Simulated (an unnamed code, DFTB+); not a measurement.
How well does each level of theory give the equilibrium volume per atom of hcp Mg?

Reference value: 22.65 Å³/atom (measured, copied from a table, unchecked, extrapolated to 0 K and zero-point effects removed; as tabulated in Lejaeghere et al. (2013), arXiv:1204.2733).

| level (code) | value (Å³/atom) |
|---|---|
| GFN1-xTB (DFTB+) | 42.47 |
| LDA (unnamed code) | 21.61 |
| PBE (unnamed code) | 22.95 |
| PBE-D3(BJ) (unnamed code) | (withheld) |
| r²SCAN-D4 (unnamed code) | 22.48 |
| HSE06 (unnamed code) | (withheld) |

Problem. Complete the blanks.

Solution. 
- PBE-D3(BJ) (unnamed code), value (Å³/atom): 21.74
- HSE06 (unnamed code), value (Å³/atom): 22.90

Errors against the reference: GFN1-xTB +88 %, LDA -4.6 %, PBE +1.3 %, PBE-D3(BJ) -4.0 %, r²SCAN-D4 -0.8 %, HSE06 +1.1 %.

Nearest, and too close to rank with a margin of 1.0 % (twice that across the reference) picked here for doubts on the reference and the settings: r²SCAN-D4 (-0.8 %), HSE06 (+1.1 %), PBE (+1.3 %). GFN1-xTB (+88 %) misses by most. Within 2 %: PBE, r²SCAN-D4, HSE06. The lowest first-principles rung that does so: DFT without exact exchange (PBE, r²SCAN-D4).

Published values of wave-function and many-body methods: 22.96 ± 0.05 Å³/atom (published DMC value, static lattice; Pozzo and Alfè (2008), arXiv:0801.2865).

GFN1-xTB: the cell moved over 20 % in volume from its start and ended with a gap of 2.2 eV, whereas real Mg is a metal. GFN1-xTB: the method was fitted mainly to molecules. r²SCAN-D4: an interatomic distance in the relaxed cell lies near a switch of the dispersion term, which can shift the cell. HSE06: hybrids on metals are sensitive to the k mesh and can open a false gap. Cutoffs and k meshes differ between the levels. The unnamed code's density-functional and Hartree–Fock values are scalar-relativistic unless marked +SOC, with PAW data made under PBE.

Differences are worked out from the printed values.
